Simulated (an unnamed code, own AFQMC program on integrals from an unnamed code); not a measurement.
# C₂H (doublet): quantum Monte Carlo beside coupled cluster at distance C1–C2 = 1.898 Å, 6-31G

How near does AFQMC come to the top of the ladder for C₂H (doublet)?

Computed with the unnamed code, Gaussian basis, and an in-house AFQMC program on its integrals; all values are calculated. Level: 6-31G, frozen cores.

The runs, in order: Full CI; PBE (unrestricted); r2SCAN (unrestricted); PBE0 (unrestricted); B3LYP (unrestricted); wB97M-V (unrestricted); B2PLYP (unrestricted); CCSD(T) on ROHF; Full CI; Full CI (quartet); CCSDT(Q) on ROHF; CCSDTQ on ROHF; Phaseless AFQMC, CISD trial on ROHF; Phaseless AFQMC, single-determinant trial on ROHF; Free-projection AFQMC, CISD trial on ROHF; CCSD(T) on UHF; Full CI in the symmetry of the determinant; Full CI; CCSDT(Q) on UHF; CCSDTQ on UHF; Phaseless AFQMC, CISD trial on UHF; Phaseless AFQMC, single-determinant trial on UHF; Free-projection AFQMC, CISD trial on UHF.

10 further runs of the same task are left out: 1 for a known fault of the program, 9 that didn't finish.

## Step 1: The geometry

The geometry derives from a PBE0/def2-TZVP stationary point (not a proven minimum). One bond is set to the value named and the two fragments are kept rigid.

3 atoms, charge 0, spin multiplicity 2.

Atoms are counted from 1 here; the program's logs count them from 0.

Bond lengths: C1–H3 1.066 Å.

## Step 2: Full CI

in.yaml reads:

```yaml
crystal:
  periodic: [false, false, false]
  atoms:
    - {symbol: C, position_ang: [0.000000, 0.000000, 0.277328]}
    - {symbol: C, position_ang: [0.000000, 0.000000, -1.620672]}
    - {symbol: H, position_ang: [0.000000, 0.000000, 1.343345]}
basis:
  gaussian: {orbitals: 6-31G}
magnetization: {spin_polarized: false, initial_magnetization: 1}
correlation: {method: fci, electrons: outside_noble_gas}
```

Run with:

```
$ dft run in.yaml --threads 1 --pin off --events-out ev --progress --plain --max-ram 16896MiB --backend cuda --devices 0, --max-vram 18GiB
```

What it wrote, shortened:

```text
Functional definition: HF
  name "HF"
  cite "Fock, Z. Phys. 61, 126 (1930) doi:10.1007/BF01340294"
  parent pbe
[...]
444 factors; integrals over basis functions are off by at most 5.8e-8 eV
[...]
mean field -2065.74196706 eV, -75.9146170791 hartree, gradient 7.6e-7 eV, S^2 0.750000; 14 other end points of the search recorded, 0 dependent functions left out
determinant -2065.74196706 eV, -75.9146170791 hartree, with singles and doubles -2071.11962782 eV, -76.1122424671 hartree
determinant -2065.58213106 eV, -75.9087432147 hartree, with singles and doubles -2071.58098148 eV, -76.1291969014 hartree
[...]
determinant -2064.98452220 eV, -75.8867814939 hartree, with singles and doubles -2071.43238366 eV, -76.1237360323 hartree
unrestricted determinant -2067.93264972 eV, -75.9951231821 hartree, S^2 1.9022
2 core orbitals not correlated: weight in the atoms' cores, before any rotation towards them, 1.000 or more for the frozen orbitals, at most 0.000 for the correlated occupied ones
reference -2065.74196706 eV, -75.9146170791 hartree; 5, 4 occupied and 13, 14 virtual orbitals, 444 factors
state -2072.09233316 eV, -76.1479887291 hartree
2 core orbitals not correlated: weight in the atoms' cores, before any rotation towards them, 1.000 or more for the frozen orbitals, at most 0.000 for the correlated occupied ones
state -2072.09230444 eV, -76.1479876737 hartree
Total energy: -2072.09233316 eV, -76.1479887291 hartree
```

Wall time 55 s (1 × NVIDIA H100 80GB HBM3 with 1 thread of AMD EPYC 7R13 (Zen 3), shared host); peak host memory 1.5 GiB.

From the report: 6,554,240 determinants, symmetry B1.

## Step 3: PBE (unrestricted)

Changes to in.yaml since step 2:

```diff
@@ -8,3 +8,4 @@
   gaussian: {orbitals: 6-31G}
-magnetization: {spin_polarized: false, initial_magnetization: 1}
-correlation: {method: fci, electrons: outside_noble_gas}
+magnetization: {spin_polarized: true, initial_magnetization: 1}
+hamiltonian: {xc: {name: PBE}}
+output: {orbitals: {seedname: orbitals}}
```

Run with:

```
$ dft run in.yaml --threads 1 --pin off --events-out ev --progress --plain --max-ram 5632MiB --backend cpu
```

What it wrote, shortened:

```text
Functional definition: PBE
  name "PBE"
  cite "Perdew, Burke & Ernzerhof, Phys. Rev. Lett. 77, 3865 (1996) doi:10.1103/PhysRevLett.77.3865"
  parent pbe
[...]
286 factors; integrals over basis functions are off by at most 2.7e-4 eV
[...]
mean field -2076.95099995 eV, -76.3265414401 hartree, gradient 5.0e-5 eV, S^2 1.085562; 9 other end points of the search recorded, 0 dependent functions left out
reference -2076.95101742 eV, -76.3265420821 hartree; 7, 6 occupied and 13, 14 virtual orbitals, 286 factors
Total energy: -2076.95101742 eV, -76.3265420821 hartree
```

Run time: 0.91 s. Hardware: 1 thread of AMD EPYC 7R13 (Zen 3), shared host; peak memory 1.5 GiB.

From the report: ⟨S²⟩ of the determinant 1.086 (pure doublet: 0.75).

## Step 4: r2SCAN (unrestricted)

Changes to in.yaml since step 3:

```diff
@@ -9,3 +9,2 @@
 magnetization: {spin_polarized: true, initial_magnetization: 1}
-hamiltonian: {xc: {name: PBE}}
-output: {orbitals: {seedname: orbitals}}
+hamiltonian: {xc: {name: r2SCAN}}
```

The command is unchanged.

What it wrote, shortened:

```text
Functional definition: r2SCAN
  name "r2SCAN"
  cite "Furness, Kaplan, Ning, Perdew & Sun, J. Phys. Chem. Lett. 11, 8208 (2020) doi:10.1021/acs.jpclett.0c02405"
  cite "Furness, Kaplan, Ning, Perdew & Sun, J. Phys. Chem. Lett. 11, 9248 (2020) doi:10.1021/acs.jpclett.0c03077"
  parent r2scan
[...]
286 factors; integrals over basis functions are off by at most 2.7e-4 eV
[...]
mean field -2078.39094368 eV, -76.3794583962 hartree, gradient 2.3e-5 eV, S^2 1.413159; 4 other end points of the search recorded, 0 dependent functions left out
reference -2078.39094845 eV, -76.3794585716 hartree; 7, 6 occupied and 13, 14 virtual orbitals, 286 factors
Total energy: -2078.39094845 eV, -76.3794585716 hartree
```

Wall time 1.5 s (1 thread of AMD EPYC 7R13 (Zen 3), shared host); peak memory 1.5 GiB.

From the report: ⟨S²⟩ of the determinant 1.413 (pure doublet: 0.75). The determinant is far from a pure spin state, so its energy mixes those of several spin states (harmless only where they are near-degenerate, as at dissociation).

## Step 5: PBE0 (unrestricted)

Changes to in.yaml since step 4:

```diff
@@ -9,2 +9,3 @@
 magnetization: {spin_polarized: true, initial_magnetization: 1}
-hamiltonian: {xc: {name: r2SCAN}}
+hamiltonian: {xc: {name: PBE0}}
+output: {orbitals: {seedname: orbitals}}
```

Same command.

What it wrote, shortened:

```text
Functional definition: PBE0
  name "PBE0"
  cite "Adamo & Barone, J. Chem. Phys. 110, 6158 (1999) doi:10.1063/1.478522"
  cite "Perdew, Burke & Ernzerhof, Phys. Rev. Lett. 77, 3865 (1996) doi:10.1103/PhysRevLett.77.3865"
  parent pbe
[...]
286 factors; integrals over basis functions are off by at most 2.7e-4 eV
[...]
mean field -2076.80650410 eV, -76.3212313155 hartree, gradient 7.3e-5 eV, S^2 1.447704; 4 other end points of the search recorded, 0 dependent functions left out
reference -2076.80651778 eV, -76.3212318183 hartree; 7, 6 occupied and 13, 14 virtual orbitals, 286 factors
Total energy: -2076.80651778 eV, -76.3212318183 hartree
```

It took 0.66 s on 1 thread of AMD EPYC 7R13 (Zen 3), shared host; peak memory 1.5 GiB.

From the report: ⟨S²⟩ of the determinant 1.448 (pure doublet: 0.75). The determinant is far from a pure spin state, so its energy mixes those of several spin states (harmless only where they are near-degenerate, as at dissociation).

## Step 6: B3LYP (unrestricted)

Changes to in.yaml since step 5:

```diff
@@ -9,3 +9,2 @@
 magnetization: {spin_polarized: true, initial_magnetization: 1}
-hamiltonian: {xc: {name: PBE0}}
-output: {orbitals: {seedname: orbitals}}
+hamiltonian: {xc: {name: B3LYP}}
```

The command is unchanged.

What it wrote, shortened:

```text
Functional definition: B3LYP
  name "B3LYP"
  cite "Stephens, Devlin, Chabalowski & Frisch, J. Phys. Chem. 98, 11623 (1994) doi:10.1021/j100096a001"
  cite "Becke, Phys. Rev. A 38, 3098 (1988) doi:10.1103/PhysRevA.38.3098"
  cite "Lee, Yang & Parr, Phys. Rev. B 37, 785 (1988) doi:10.1103/PhysRevB.37.785"
  cite "Vosko, Wilk & Nusair, Can. J. Phys. 58, 1200 (1980) doi:10.1139/p80-159"
[...]
286 factors; integrals over basis functions are off by at most 2.7e-4 eV
[...]
mean field -2079.67147270 eV, -76.4265169697 hartree, gradient 1.7e-5 eV, S^2 1.367611; 4 other end points of the search recorded, 0 dependent functions left out
reference -2079.67162409 eV, -76.4265225333 hartree; 7, 6 occupied and 13, 14 virtual orbitals, 286 factors
Total energy: -2079.67162409 eV, -76.4265225333 hartree
```

Run time: 0.69 s. Hardware: 1 thread of AMD EPYC 7R13 (Zen 3), shared host; peak memory 1.5 GiB.

From the report: ⟨S²⟩ of the determinant 1.368 (pure doublet: 0.75). The determinant is far from a pure spin state, so its energy mixes those of several spin states (harmless only where they are near-degenerate, as at dissociation).

## Step 7: wB97M-V (unrestricted)

Changes to in.yaml since step 6:

```diff
@@ -9,2 +9,3 @@
 magnetization: {spin_polarized: true, initial_magnetization: 1}
-hamiltonian: {xc: {name: B3LYP}}
+hamiltonian: {xc: {name: wB97M-V}}
+output: {orbitals: {seedname: orbitals}}
```

Launched as before.

What it wrote, shortened:

```text
Functional definition: wB97M-V
  name "wB97M-V"
  cite "Mardirossian & Head-Gordon, J. Chem. Phys. 144, 214110 (2016) doi:10.1063/1.4952647"
  cite "Becke, J. Chem. Phys. 107, 8554 (1997) doi:10.1063/1.475007"
  cite "Vydrov & Van Voorhis, J. Chem. Phys. 133, 244103 (2010) doi:10.1063/1.3521275"
  # Of w^i u^j: cxij and so on, Table III.
[...]
  gx(w, u) = 1 - cx + cx01*u + cx10*w
[...]
286 factors; integrals over basis functions are off by at most 2.7e-4 eV
91 factors; integrals over basis functions are off by at most 3.9e-6 eV
[...]
mean field -2078.48230050 eV, -76.3828156973 hartree, gradient 2.2e-5 eV, S^2 1.404861; 2 other end points of the search recorded, 0 dependent functions left out
reference -2078.48231951 eV, -76.3828163961 hartree; 7, 6 occupied and 13, 14 virtual orbitals, 286 factors
Total energy: -2078.48231951 eV, -76.3828163961 hartree
```

Wall time 2.3 s (1 thread of AMD EPYC 7R13 (Zen 3), shared host); peak memory 1.5 GiB.

From the report: ⟨S²⟩ of the determinant 1.405 (pure doublet: 0.75). The determinant is far from a pure spin state, so its energy mixes those of several spin states (harmless only where they are near-degenerate, as at dissociation).

## Step 8: B2PLYP (unrestricted)

Changes to in.yaml since step 7:

```diff
@@ -9,3 +9,3 @@
 magnetization: {spin_polarized: true, initial_magnetization: 1}
-hamiltonian: {xc: {name: wB97M-V}}
-output: {orbitals: {seedname: orbitals}}
+hamiltonian: {xc: {name: B2PLYP}}
+correlation: {electrons: outside_noble_gas}
```

Same command.

What it wrote, shortened:

```text
Functional definition: B2PLYP
  name "B2PLYP"
  cite "Grimme, J. Chem. Phys. 124, 034108 (2006) doi:10.1063/1.2148954"
  cite "Becke, Phys. Rev. A 38, 3098 (1988) doi:10.1103/PhysRevA.38.3098"
  cite "Lee, Yang & Parr, Phys. Rev. B 37, 785 (1988) doi:10.1103/PhysRevB.37.785"
[...]
286 factors; integrals over basis functions are off by at most 2.7e-4 eV
[...]
mean field -2075.46632918 eV, -76.2719807959 hartree, gradient 3.5e-6 eV, S^2 1.620060; 6 other end points of the search recorded, 0 dependent functions left out
2 core orbitals not correlated: weight in the atoms' cores, before any rotation towards them, 1.000 or more for the frozen orbitals, at most 0.000 for the correlated occupied ones
reference -2075.46642666 eV, -76.2719843782 hartree; 5, 4 occupied and 13, 14 virtual orbitals, 286 factors
second order -4.11651705 eV of doubles, -0.00000000 eV of singles
Total energy: -2076.57788627 eV, -76.3128297652 hartree
```

It took 0.9 s on 1 thread of AMD EPYC 7R13 (Zen 3), shared host; peak memory 1.5 GiB.

From the report: ⟨S²⟩ of the determinant 1.620 (pure doublet: 0.75). The determinant is far from a pure spin state, so its energy mixes those of several spin states (harmless only where they are near-degenerate, as at dissociation).

## Step 9: CCSD(T) on ROHF

Changes to in.yaml since step 8:

```diff
@@ -8,4 +8,3 @@
   gaussian: {orbitals: 6-31G}
-magnetization: {spin_polarized: true, initial_magnetization: 1}
-hamiltonian: {xc: {name: B2PLYP}}
-correlation: {electrons: outside_noble_gas}
+magnetization: {spin_polarized: false, initial_magnetization: 1}
+correlation: {method: ccsd_t, electrons: outside_noble_gas, hamiltonian_folder: ham}
```

Run with:

```
$ dft run in.yaml --threads 1 --pin off --events-out ev --progress --plain --max-ram 16896MiB --backend cuda --devices 0, --max-vram 18GiB
```

What it wrote, shortened:

```text
Functional definition: HF
  name "HF"
  cite "Fock, Z. Phys. 61, 126 (1930) doi:10.1007/BF01340294"
  parent pbe
[...]
286 factors; integrals over basis functions are off by at most 2.7e-4 eV
[...]
mean field -2065.74191923 eV, -75.9146153216 hartree, gradient 1.9e-6 eV, S^2 0.750000; 15 other end points of the search recorded, 0 dependent functions left out
[...]
determinant -2065.74191923 eV, -75.9146153216 hartree, with singles and doubles -2071.11956732 eV, -76.1122402438 hartree
[...]
second order -6.43341510 eV of doubles, -0.00804843 eV of singles
cycle   1  -5.64950841 eV  change   -2.7e-3 eV  update   1.3e-1
[...]
cycle  21  -6.44790356 eV  change    2.5e-6 eV  update   1.2e-6
perturbative correction -0.52154162 eV, -0.0191663009 hartree
WARN: the results are in doubt because among natural orbitals full CI differs from the method by -0.177 eV
Total energy: -2071.95390403 eV, -76.1429015522 hartree
In doubt: among natural orbitals full CI differs from the method by -0.177 eV
```

It took 27 s on 1 × NVIDIA H100 80GB HBM3 with 1 thread of AMD EPYC 7R13 (Zen 3), shared host; peak host memory 1.5 GiB.

From the report: correlation -6.9694 eV; T1 0.056; largest double amplitude 0.30. The program marks this result as in doubt; its last lines say why.

This run also writes the integrals to the folder ham.

## Step 10: Full CI

in.yaml reads:

```yaml
hamiltonian:
  integrals:
    folder: ../ham
correlation: {method: fci}
```

Launched as before.

What it wrote:

```text
Functional definition: HF
  name "HF"
  cite "Fock, Z. Phys. 61, 126 (1930) doi:10.1007/BF01340294"
  parent pbe
  exchange = exact_x
  correlation = 0
reference -2064.98445886 eV, -75.8867791662 hartree; 5, 4 occupied and 13, 14 virtual orbitals, 286 factors
state -2072.09233737 eV, -76.1479888835 hartree
Total energy: -2072.09233737 eV, -76.1479888835 hartree
```

Wall time 23 s (1 × NVIDIA H100 80GB HBM3 with 1 thread of AMD EPYC 7R13 (Zen 3), shared host); peak host memory 1.5 GiB.

From the report: 26,218,080 determinants.

## Step 11: Full CI (quartet)

in.yaml reads:

```yaml
crystal:
  periodic: [false, false, false]
  atoms:
    - {symbol: C, position_ang: [0.000000, 0.000000, 0.277328]}
    - {symbol: C, position_ang: [0.000000, 0.000000, -1.620672]}
    - {symbol: H, position_ang: [0.000000, 0.000000, 1.343345]}
basis:
  gaussian: {orbitals: 6-31G}
magnetization: {spin_polarized: false, initial_magnetization: 3}
correlation: {method: fci, electrons: outside_noble_gas}
```

Launched as before.

What it wrote, shortened:

```text
Functional definition: HF
  name "HF"
  cite "Fock, Z. Phys. 61, 126 (1930) doi:10.1007/BF01340294"
  parent pbe
[...]
444 factors; integrals over basis functions are off by at most 5.8e-8 eV
[...]
mean field -2066.85239667 eV, -75.9554246147 hartree, gradient 4.9e-6 eV, S^2 3.750000; 7 other end points of the search recorded, 0 dependent functions left out
[...]
determinant -2063.37504162 eV, -75.8276341739 hartree, with singles and doubles -2069.00495076 eV, -76.0345295184 hartree
2 core orbitals not correlated: weight in the atoms' cores, before any rotation towards them, 1.000 or more for the frozen orbitals, at most 0.000 for the correlated occupied ones
reference -2066.85239667 eV, -75.9554246147 hartree; 6, 3 occupied and 12, 15 virtual orbitals, 444 factors
state -2071.01049306 eV, -76.1082318386 hartree
Total energy: -2071.01049306 eV, -76.1082318386 hartree
```

Run time: 31 s. Hardware: 1 × NVIDIA H100 80GB HBM3 with 1 thread of AMD EPYC 7R13 (Zen 3), shared host; peak host memory 1.5 GiB.

From the report: 3,786,944 determinants, symmetry B1.

## Step 12: CCSDT(Q) on ROHF

Changes to in.yaml since step 11:

```diff
@@ -8,3 +8,3 @@
   gaussian: {orbitals: 6-31G}
-magnetization: {spin_polarized: false, initial_magnetization: 3}
-correlation: {method: fci, electrons: outside_noble_gas}
+magnetization: {spin_polarized: false, initial_magnetization: 1}
+correlation: {method: ccsdt_q, electrons: outside_noble_gas}
```

Same command.

What it wrote, shortened:

```text
Functional definition: HF
  name "HF"
  cite "Fock, Z. Phys. 61, 126 (1930) doi:10.1007/BF01340294"
  parent pbe
[...]
444 factors; integrals over basis functions are off by at most 5.8e-8 eV
[...]
mean field -2065.74196706 eV, -75.9146170791 hartree, gradient 1.8e-6 eV, S^2 0.750000; 15 other end points of the search recorded, 0 dependent functions left out
[...]
reference -2065.58213106 eV, -75.9087432147 hartree; 5, 4 occupied and 13, 14 virtual orbitals, 444 factors
second order -4.28237332 eV of doubles, -0.03675556 eV of singles
cycle   1  -4.63540759 eV  change   -3.1e-1 eV  update   2.0e-1
[...]
cycle  31  -6.42784184 eV  change    9.8e-9 eV  update   3.0e-7
perturbative correction -0.09854826 eV, -0.0036215817 hartree
Total energy: -2072.10852116 eV, -76.1485836270 hartree
```

It took 30 s on 1 × NVIDIA H100 80GB HBM3 with 1 thread of AMD EPYC 7R13 (Zen 3), shared host; peak host memory 1.5 GiB.

From the report: correlation -6.5264 eV; T1 0.131; largest double amplitude 0.38.

## Step 13: CCSDTQ on ROHF

Changes to in.yaml since step 12:

```diff
@@ -9,2 +9,2 @@
 magnetization: {spin_polarized: false, initial_magnetization: 1}
-correlation: {method: ccsdt_q, electrons: outside_noble_gas}
+correlation: {method: ccsdtq, electrons: outside_noble_gas}
```

Same command.

What it wrote, shortened:

```text
Functional definition: HF
  name "HF"
  cite "Fock, Z. Phys. 61, 126 (1930) doi:10.1007/BF01340294"
  parent pbe
[...]
444 factors; integrals over basis functions are off by at most 5.8e-8 eV
[...]
mean field -2065.74196706 eV, -75.9146170791 hartree, gradient 1.8e-6 eV, S^2 0.750000; 15 other end points of the search recorded, 0 dependent functions left out
[...]
2 core orbitals not correlated: weight in the atoms' cores, before any rotation towards them, 1.000 or more for the frozen orbitals, at most 0.000 for the correlated occupied ones
reference -2065.58213106 eV, -75.9087432147 hartree; 5, 4 occupied and 13, 14 virtual orbitals, 444 factors
second order -4.28237332 eV of doubles, -0.03675556 eV of singles
cycle   1  -4.63540851 eV  change   -3.1e-1 eV  update   2.0e-1
[...]
cycle  39  -6.49523093 eV  change   -2.8e-7 eV  update   1.9e-7
Total energy: -2072.07736200 eV, -76.1474385490 hartree
```

It took 57 s on 1 × NVIDIA H100 80GB HBM3 with 1 thread of AMD EPYC 7R13 (Zen 3), shared host; peak host memory 1.5 GiB.

From the report: correlation -6.4952 eV; T1 0.132; largest double amplitude 0.39.

## Step 14: Phaseless AFQMC, CISD trial on ROHF

It reads the integrals that the CCSD(T) run on this determinant wrote.

Run with:

```
$ afqmc ham --method phaseless --trial cisd --walkers 4000 --populations 20 --least-time 60 --time-step 0.005 --steps-per-block 50 --equilibration-blocks 40 --max-blocks 4000 --target-error 0.00036 --factor-cut 1e-05 --start spin_pure --seed 1813 --release-times 0.24,0.51,0.99,1.62,2.4 --release-step 0.03 --release-every 3 --taylor-order 6
```

What it wrote:

```text
orbitals 18  electrons 5 4  factors 103 of 286
reference energy -75.88677917 Eh
CCSD correlation -0.23695661 Eh in 18 cycles, weight of the determinant in the CISD state 0.7631
energy of the start -76.123746 Eh
 block  time / (1/Eh)  mean weight  energy / Eh
     1     0.250  0.9998  -76.120634
     2     0.500  1.0000  -76.122405
     3     0.750  0.9998  -76.125608
     4     1.000  1.0002  -76.128717
     5     1.250  1.0000  -76.131735
     6     1.500  1.0001  -76.135683
     7     1.750  1.0002  -76.135088
     8     2.000  1.0001  -76.133677
     9     2.250  1.0002  -76.135363
    10     2.500  1.0000  -76.135979
    13     3.250  1.0000  -76.140734
    16     4.000  1.0001  -76.142580
    19     4.750  0.9999  -76.142957
    22     5.500  1.0000  -76.139931
    25     6.250  1.0001  -76.143431
    28     7.000  0.9997  -76.143821
    31     7.750  1.0001  -76.139658
    34     8.500  1.0002  -76.141922
    37     9.250  1.0002  -76.132145
    40    10.000  0.9999  -76.138895
    43    10.750  0.9999  -76.138597
    46    11.500  1.0000  -76.136884
    49    12.250  0.9998  -76.140730
    52    13.000  0.9999  -76.137918
    55    13.750  0.9999  -76.140567
    58    14.500  1.0002  -76.138316
    61    15.250  1.0000  -76.140281
    64    16.000  1.0002  -76.140872
    67    16.750  1.0000  -76.141786
    70    17.500  1.0003  -76.135305
    73    18.250  1.0000  -76.141370
    76    19.000  1.0002  -76.136874
    79    19.750  0.9999  -76.134941
    82    20.500  0.9999  -76.140072
    85    21.250  1.0000  -76.137888
    88    22.000  1.0002  -76.140709
    91    22.750  1.0001  -76.136474
    94    23.500  0.9998  -76.138603
    97    24.250  1.0002  -76.136125
   100    25.000  0.9999  -76.138392
   103    25.750  1.0001  -76.135618
   106    26.500  0.9999  -76.139268
   109    27.250  0.9999  -76.138689
   112    28.000  1.0002  -76.139359
   115    28.750  0.9999  -76.137667
   118    29.500  0.9997  -76.134640
   121    30.250  0.9995  -76.136804
   124    31.000  1.0004  -76.136712
   127    31.750  1.0001  -76.133573
   130    32.500  0.9995  -76.141558
   133    33.250  1.0001  -76.138595
   136    34.000  1.0001  -76.140442
   139    34.750  0.9998  -76.137719
   142    35.500  1.0000  -76.137834
   145    36.250  0.9999  -76.137150
   148    37.000  1.0002  -76.136571
error from the spread of 20 populations
released: time / (1/Eh)  energy / Eh  error  mean overlap
  0.24  -76.139742  0.000650  1.0010
  0.51  -76.141100  0.000335  1.0025
  0.99  -76.141675  0.001060  1.0059
  1.62  -76.144016  0.000296  1.0094
  2.40  -76.146681  0.001277  1.0174
energy -76.138345 +/- 0.000352 Eh
```

Energy -2071.8299 ± 0.0096 eV. Caveats: constraint bias not in the error; large difference.

(Continued in part 2 of 2.)
